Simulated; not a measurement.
**CH₂N (doublet): PBE, revPBE, r2SCAN, PBE0, B3LYP, r2SCANh over a scan of the distance H1–H2 along a hydrogen transfer, cc-pVTZ**

Aim: run CH₂N (doublet) with these functionals over a scan of the distance H1–H2 along a hydrogen transfer, and hold them against the top wave-function level at the same points.

The runs use an electronic-structure code, Gaussian basis; cc-pVTZ, all electrons in the functionals.

The runs, in order: PBE, revPBE, r2SCAN, PBE0, B3LYP, r2SCANh, at 0.745 Å; 0.783 Å; 0.860 Å; 0.936 Å; 1.013 Å.

## Step 1: The system

The geometry derives from fragments relaxed apart (PBE0/def2-TZVP) and kept rigid, so it is no stationary point. A hydrogen atom is moved between rigid fragments.

4 atoms, charge 0, spin multiplicity 2.

Atoms are counted from 1 here; the program's logs count them from 0.

Bond lengths: H1–H2 0.745 Å, H2–C4 1.358 Å, N3–C4 1.160 Å. Angles: H1–H2–C4 180.0°, H2–C4–N3 180.0°.

No dispersion term is added. B3LYP takes the VWN-RPA correlation.

The geometry shown and the zero of energy belong to the point 0.745 Å. The yardstick, UCCSD(T), and other wave-function levels (R restricted, U unrestricted, valence and pair active spaces) come from earlier runs.

## Step 2: PBE, 0.745 Å

Input file in.yaml:

```yaml
crystal:
  periodic: [false, false, false]
  atoms:
    - {symbol: H, position_ang: [0.000000, 0.000000, -1.527771]}
    - {symbol: H, position_ang: [0.000000, 0.000000, -0.782771]}
    - {symbol: N, position_ang: [0.000000, 0.000000, 1.735313]}
    - {symbol: C, position_ang: [0.000000, 0.000000, 0.575229]}
basis:
  gaussian: {orbitals: cc-pVTZ}
magnetization: {spin_polarized: true, initial_magnetization: 1}
hamiltonian: {xc: {name: PBE}}
output: {orbitals: {seedname: orbitals}}
```

Command:

```sh
$ dft run in.yaml --threads 1 --pin off --events-out ev --progress --plain --max-ram 4096MiB --backend cpu
```

Standard output, shortened:

```text
Functional definition: PBE
  name "PBE"
  cite "Perdew, Burke & Ernzerhof, Phys. Rev. Lett. 77, 3865 (1996) doi:10.1103/PhysRevLett.77.3865"
  parent pbe
[...]
459 factors; their error is unknown
[...]
mean field -2552.61090090 eV, -93.8067203862 hartree, gradient 4.0e-5 eV, S^2 0.757055; 0 other end points of the search recorded, 0 dependent functions left out
reference -2552.61092868 eV, -93.8067214071 hartree; 8, 7 occupied and 80, 81 virtual orbitals, 459 factors
Total energy: -2552.61092868 eV, -93.8067214071 hartree
```

Run time: 0.97 s. Hardware: 1 thread of AMD EPYC 7R13, shared host.

From the report: ⟨S²⟩ of the determinant 0.757 (pure doublet: 0.75).

## Step 3: PBE, 0.783 Å

Input file in.yaml:

```yaml
crystal:
  periodic: [false, false, false]
  atoms:
    - {symbol: H, position_ang: [0.000000, 0.000000, -1.537271]}
    - {symbol: H, position_ang: [0.000000, 0.000000, -0.754271]}
    - {symbol: N, position_ang: [0.000000, 0.000000, 1.725813]}
    - {symbol: C, position_ang: [0.000000, 0.000000, 0.565729]}
basis:
  gaussian: {orbitals: cc-pVTZ}
magnetization: {spin_polarized: true, initial_magnetization: 1}
hamiltonian: {xc: {name: PBE}}
output: {orbitals: {seedname: orbitals}}
```

Same command.

Standard output, shortened:

```text
Functional definition: PBE
  name "PBE"
  cite "Perdew, Burke & Ernzerhof, Phys. Rev. Lett. 77, 3865 (1996) doi:10.1103/PhysRevLett.77.3865"
  parent pbe
[...]
459 factors; their error is unknown
[...]
mean field -2552.72007252 eV, -93.8107323693 hartree, gradient 5.3e-5 eV, S^2 0.756754; 0 other end points of the search recorded, 0 dependent functions left out
reference -2552.72010006 eV, -93.8107333815 hartree; 8, 7 occupied and 80, 81 virtual orbitals, 459 factors
Total energy: -2552.72010006 eV, -93.8107333815 hartree
```

Run time: 1.1 s. Hardware: 1 thread of AMD EPYC 7R13, shared host.

From the report: ⟨S²⟩ of the determinant 0.757 (pure doublet: 0.75).

From 0.745 Å: -2.5 kcal/mol.

## Step 4: PBE, 0.860 Å

Input file in.yaml:

```yaml
crystal:
  periodic: [false, false, false]
  atoms:
    - {symbol: H, position_ang: [0.000000, 0.000000, -1.556521]}
    - {symbol: H, position_ang: [0.000000, 0.000000, -0.696521]}
    - {symbol: N, position_ang: [0.000000, 0.000000, 1.706563]}
    - {symbol: C, position_ang: [0.000000, 0.000000, 0.546479]}
basis:
  gaussian: {orbitals: cc-pVTZ}
magnetization: {spin_polarized: true, initial_magnetization: 1}
hamiltonian: {xc: {name: PBE}}
output: {orbitals: {seedname: orbitals}}
```

The command is unchanged.

Standard output, shortened:

```text
Functional definition: PBE
  name "PBE"
  cite "Perdew, Burke & Ernzerhof, Phys. Rev. Lett. 77, 3865 (1996) doi:10.1103/PhysRevLett.77.3865"
  parent pbe
[...]
459 factors; their error is unknown
[...]
mean field -2552.88295562 eV, -93.8167182130 hartree, gradient 3.6e-5 eV, S^2 0.755757; 0 other end points of the search recorded, 0 dependent functions left out
reference -2552.88298246 eV, -93.8167191992 hartree; 8, 7 occupied and 80, 81 virtual orbitals, 459 factors
Total energy: -2552.88298246 eV, -93.8167191992 hartree
```

Wall time 1.1 s (1 thread of AMD EPYC 7R13, shared host).

From the report: ⟨S²⟩ of the determinant 0.756 (pure doublet: 0.75).

From 0.745 Å: -6.3 kcal/mol.

## Step 5: PBE, 0.936 Å

Input file in.yaml:

```yaml
crystal:
  periodic: [false, false, false]
  atoms:
    - {symbol: H, position_ang: [0.000000, 0.000000, -1.575521]}
    - {symbol: H, position_ang: [0.000000, 0.000000, -0.639521]}
    - {symbol: N, position_ang: [0.000000, 0.000000, 1.687563]}
    - {symbol: C, position_ang: [0.000000, 0.000000, 0.527479]}
basis:
  gaussian: {orbitals: cc-pVTZ}
magnetization: {spin_polarized: true, initial_magnetization: 1}
hamiltonian: {xc: {name: PBE}}
output: {orbitals: {seedname: orbitals}}
```

The command is unchanged.

Standard output, shortened:

```text
Functional definition: PBE
  name "PBE"
  cite "Perdew, Burke & Ernzerhof, Phys. Rev. Lett. 77, 3865 (1996) doi:10.1103/PhysRevLett.77.3865"
  parent pbe
[...]
459 factors; their error is unknown
[...]
mean field -2552.99077233 eV, -93.8206804038 hartree, gradient 1.6e-5 eV, S^2 0.754402; 0 other end points of the search recorded, 0 dependent functions left out
reference -2552.99079863 eV, -93.8206813702 hartree; 8, 7 occupied and 80, 81 virtual orbitals, 459 factors
Total energy: -2552.99079863 eV, -93.8206813702 hartree
```

Run time: 1 s. Hardware: 1 thread of AMD EPYC 7R13, shared host.

From the report: ⟨S²⟩ of the determinant 0.754 (pure doublet: 0.75).

From 0.745 Å: -8.8 kcal/mol.

## Step 6: PBE, 1.013 Å

Input file in.yaml:

```yaml
crystal:
  periodic: [false, false, false]
  atoms:
    - {symbol: H, position_ang: [0.000000, 0.000000, -1.594771]}
    - {symbol: H, position_ang: [0.000000, 0.000000, -0.581771]}
    - {symbol: N, position_ang: [0.000000, 0.000000, 1.668313]}
    - {symbol: C, position_ang: [0.000000, 0.000000, 0.508229]}
basis:
  gaussian: {orbitals: cc-pVTZ}
magnetization: {spin_polarized: true, initial_magnetization: 1}
hamiltonian: {xc: {name: PBE}}
output: {orbitals: {seedname: orbitals}}
```

Launched as before.

Standard output, shortened:

```text
Functional definition: PBE
  name "PBE"
  cite "Perdew, Burke & Ernzerhof, Phys. Rev. Lett. 77, 3865 (1996) doi:10.1103/PhysRevLett.77.3865"
  parent pbe
[...]
459 factors; their error is unknown
[...]
mean field -2553.02403282 eV, -93.8219027042 hartree, gradient 2.5e-5 eV, S^2 0.753036; 0 other end points of the search recorded, 0 dependent functions left out
reference -2553.02405883 eV, -93.8219036600 hartree; 8, 7 occupied and 80, 81 virtual orbitals, 459 factors
Total energy: -2553.02405883 eV, -93.8219036600 hartree
```

Wall time 1 s (1 thread of AMD EPYC 7R13, shared host).

From the report: ⟨S²⟩ of the determinant 0.753 (pure doublet: 0.75).

From 0.745 Å: -9.5 kcal/mol.

## Step 7: revPBE, 0.745 Å

Input file in.yaml:

```yaml
crystal:
  periodic: [false, false, false]
  atoms:
    - {symbol: H, position_ang: [0.000000, 0.000000, -1.527771]}
    - {symbol: H, position_ang: [0.000000, 0.000000, -0.782771]}
    - {symbol: N, position_ang: [0.000000, 0.000000, 1.735313]}
    - {symbol: C, position_ang: [0.000000, 0.000000, 0.575229]}
basis:
  gaussian: {orbitals: cc-pVTZ}
magnetization: {spin_polarized: true, initial_magnetization: 1}
hamiltonian: {xc: {name: revPBE}}
```

Launched as before.

Standard output, shortened:

```text
Functional definition: revPBE
  name "revPBE"
  cite "Zhang & Yang, Phys. Rev. Lett. 80, 890 (1998) doi:10.1103/PhysRevLett.80.890"
  cite "Perdew, Burke & Ernzerhof, Phys. Rev. Lett. 77, 3865 (1996) doi:10.1103/PhysRevLett.77.3865"
[...]
459 factors; their error is unknown
[...]
mean field -2555.22748781 eV, -93.9028781817 hartree, gradient 5.8e-5 eV, S^2 0.757687; 0 other end points of the search recorded, 0 dependent functions left out
reference -2555.22752225 eV, -93.9028794471 hartree; 8, 7 occupied and 80, 81 virtual orbitals, 459 factors
Total energy: -2555.22752225 eV, -93.9028794471 hartree
```

It took 1.1 s on 1 thread of AMD EPYC 7R13, shared host.

From the report: ⟨S²⟩ of the determinant 0.758 (pure doublet: 0.75).

## Step 8: revPBE, 0.783 Å

Input file in.yaml:

```yaml
crystal:
  periodic: [false, false, false]
  atoms:
    - {symbol: H, position_ang: [0.000000, 0.000000, -1.537271]}
    - {symbol: H, position_ang: [0.000000, 0.000000, -0.754271]}
    - {symbol: N, position_ang: [0.000000, 0.000000, 1.725813]}
    - {symbol: C, position_ang: [0.000000, 0.000000, 0.565729]}
basis:
  gaussian: {orbitals: cc-pVTZ}
magnetization: {spin_polarized: true, initial_magnetization: 1}
hamiltonian: {xc: {name: revPBE}}
```

The command is unchanged.

Standard output, shortened:

```text
Functional definition: revPBE
  name "revPBE"
  cite "Zhang & Yang, Phys. Rev. Lett. 80, 890 (1998) doi:10.1103/PhysRevLett.80.890"
  cite "Perdew, Burke & Ernzerhof, Phys. Rev. Lett. 77, 3865 (1996) doi:10.1103/PhysRevLett.77.3865"
[...]
459 factors; their error is unknown
[...]
mean field -2555.32886306 eV, -93.9066036534 hartree, gradient 5.8e-5 eV, S^2 0.757352; 0 other end points of the search recorded, 0 dependent functions left out
reference -2555.32889724 eV, -93.9066049093 hartree; 8, 7 occupied and 80, 81 virtual orbitals, 459 factors
Total energy: -2555.32889724 eV, -93.9066049093 hartree
```

Run time: 0.98 s. Hardware: 1 thread of AMD EPYC 7R13, shared host.

From the report: ⟨S²⟩ of the determinant 0.757 (pure doublet: 0.75).

From 0.745 Å: -2.3 kcal/mol.

## Step 9: revPBE, 0.860 Å

Input file in.yaml:

```yaml
crystal:
  periodic: [false, false, false]
  atoms:
    - {symbol: H, position_ang: [0.000000, 0.000000, -1.556521]}
    - {symbol: H, position_ang: [0.000000, 0.000000, -0.696521]}
    - {symbol: N, position_ang: [0.000000, 0.000000, 1.706563]}
    - {symbol: C, position_ang: [0.000000, 0.000000, 0.546479]}
basis:
  gaussian: {orbitals: cc-pVTZ}
magnetization: {spin_polarized: true, initial_magnetization: 1}
hamiltonian: {xc: {name: revPBE}}
```

Same command.

Standard output, shortened:

```text
Functional definition: revPBE
  name "revPBE"
  cite "Zhang & Yang, Phys. Rev. Lett. 80, 890 (1998) doi:10.1103/PhysRevLett.80.890"
  cite "Perdew, Burke & Ernzerhof, Phys. Rev. Lett. 77, 3865 (1996) doi:10.1103/PhysRevLett.77.3865"
[...]
459 factors; their error is unknown
[...]
mean field -2555.47803477 eV, -93.9120856127 hartree, gradient 3.9e-5 eV, S^2 0.756259; 0 other end points of the search recorded, 0 dependent functions left out
reference -2555.47806815 eV, -93.9120868392 hartree; 8, 7 occupied and 80, 81 virtual orbitals, 459 factors
Total energy: -2555.47806815 eV, -93.9120868392 hartree
```

Wall time 1.1 s (1 thread of AMD EPYC 7R13, shared host).

From the report: ⟨S²⟩ of the determinant 0.756 (pure doublet: 0.75).

From 0.745 Å: -5.8 kcal/mol.

## Step 10: revPBE, 0.936 Å

Input file in.yaml:

```yaml
crystal:
  periodic: [false, false, false]
  atoms:
    - {symbol: H, position_ang: [0.000000, 0.000000, -1.575521]}
    - {symbol: H, position_ang: [0.000000, 0.000000, -0.639521]}
    - {symbol: N, position_ang: [0.000000, 0.000000, 1.687563]}
    - {symbol: C, position_ang: [0.000000, 0.000000, 0.527479]}
basis:
  gaussian: {orbitals: cc-pVTZ}
magnetization: {spin_polarized: true, initial_magnetization: 1}
hamiltonian: {xc: {name: revPBE}}
```

Launched as before.

Standard output, shortened:

```text
Functional definition: revPBE
  name "revPBE"
  cite "Zhang & Yang, Phys. Rev. Lett. 80, 890 (1998) doi:10.1103/PhysRevLett.80.890"
  cite "Perdew, Burke & Ernzerhof, Phys. Rev. Lett. 77, 3865 (1996) doi:10.1103/PhysRevLett.77.3865"
[...]
459 factors; their error is unknown
[...]
mean field -2555.57539124 eV, -93.9156633968 hartree, gradient 7.4e-6 eV, S^2 0.754780; 0 other end points of the search recorded, 0 dependent functions left out
reference -2555.57542399 eV, -93.9156646005 hartree; 8, 7 occupied and 80, 81 virtual orbitals, 459 factors
Total energy: -2555.57542399 eV, -93.9156646005 hartree
```

Run time: 1.3 s. Hardware: 1 thread of AMD EPYC 7R13, shared host.

From the report: ⟨S²⟩ of the determinant 0.755 (pure doublet: 0.75).

From 0.745 Å: -8.0 kcal/mol.

## Step 11: revPBE, 1.013 Å

Input file in.yaml:

```yaml
crystal:
  periodic: [false, false, false]
  atoms:
    - {symbol: H, position_ang: [0.000000, 0.000000, -1.594771]}
    - {symbol: H, position_ang: [0.000000, 0.000000, -0.581771]}
    - {symbol: N, position_ang: [0.000000, 0.000000, 1.668313]}
    - {symbol: C, position_ang: [0.000000, 0.000000, 0.508229]}
basis:
  gaussian: {orbitals: cc-pVTZ}
magnetization: {spin_polarized: true, initial_magnetization: 1}
hamiltonian: {xc: {name: revPBE}}
```

The command is unchanged.

Standard output, shortened:

```text
Functional definition: revPBE
  name "revPBE"
  cite "Zhang & Yang, Phys. Rev. Lett. 80, 890 (1998) doi:10.1103/PhysRevLett.80.890"
  cite "Perdew, Burke & Ernzerhof, Phys. Rev. Lett. 77, 3865 (1996) doi:10.1103/PhysRevLett.77.3865"
[...]
459 factors; their error is unknown
[...]
mean field -2555.60123354 eV, -93.9166130840 hartree, gradient 2.5e-5 eV, S^2 0.753287; 0 other end points of the search recorded, 0 dependent functions left out
reference -2555.60126597 eV, -93.9166142756 hartree; 8, 7 occupied and 80, 81 virtual orbitals, 459 factors
Total energy: -2555.60126597 eV, -93.9166142756 hartree
```

It took 1.1 s on 1 thread of AMD EPYC 7R13, shared host.

From the report: ⟨S²⟩ of the determinant 0.753 (pure doublet: 0.75).

From 0.745 Å: -8.6 kcal/mol.

## Step 12: r2SCAN, 0.745 Å

Input file in.yaml:

```yaml
crystal:
  periodic: [false, false, false]
  atoms:
    - {symbol: H, position_ang: [0.000000, 0.000000, -1.527771]}
    - {symbol: H, position_ang: [0.000000, 0.000000, -0.782771]}
    - {symbol: N, position_ang: [0.000000, 0.000000, 1.735313]}
    - {symbol: C, position_ang: [0.000000, 0.000000, 0.575229]}
basis:
  gaussian: {orbitals: cc-pVTZ}
magnetization: {spin_polarized: true, initial_magnetization: 1}
hamiltonian: {xc: {name: r2SCAN}}
output: {forces: true}
```

The command is unchanged.

Standard output:

```text
Functional definition: r2SCAN
  name "r2SCAN"
  cite "Furness, Kaplan, Ning, Perdew & Sun, J. Phys. Chem. Lett. 11, 8208 (2020) doi:10.1021/acs.jpclett.0c02405"
  cite "Furness, Kaplan, Ning, Perdew & Sun, J. Phys. Chem. Lett. 11, 9248 (2020) doi:10.1021/acs.jpclett.0c03077"
  parent r2scan
  parameter k0 = 0.174
  parameter k1 = 0.065
  parameter a1 = 4.9479
  exchange = r2scan_x(k0 = k0, k1 = k1, a1 = a1)
  correlation = r2scan_c
459 factors; their error is unknown
mean field evaluation 1: about -2550.2560 eV, gradient 3.1e1 eV
mean field evaluation 2: about -2520.0726 eV, gradient 7.8e1 eV
mean field evaluation 4: about -2554.0554 eV, gradient 4.8e0 eV
mean field evaluation 8: about -2554.2263 eV, gradient 2.0e-1 eV
mean field evaluation 16: about -2554.2188 eV, gradient 7.4e-5 eV
mean field -2554.21876415 eV, -93.8658082709 hartree, gradient 9.0e-5 eV, S^2 0.767601; 0 other end points of the search recorded, 0 dependent functions left out
the calculation of the forces begins
reference -2554.21877247 eV, -93.8658085768 hartree; 8, 7 occupied and 80, 81 virtual orbitals, 459 factors
Total energy: -2554.21877247 eV, -93.8658085768 hartree
Atom 0 at     0.000000     0.000000    -1.527771 Å, force    -0.000000     0.000000    -3.711579 eV/Å
Atom 1 at     0.000000     0.000000    -0.782771 Å, force    -0.000000     0.000000     3.139666 eV/Å
Atom 2 at     0.000000     0.000000     1.735313 Å, force    -0.000000     0.000000    -0.031510 eV/Å
Atom 3 at     0.000000     0.000000     0.575229 Å, force     0.000000    -0.000000     0.603423 eV/Å
Dipole moment:     0.000000     0.000000    -0.608223 e Å
```

Wall time 2.2 s (1 thread of AMD EPYC 7R13, shared host).

From the report: ⟨S²⟩ of the determinant 0.768 (pure doublet: 0.75).

[end of part 1 of 3]
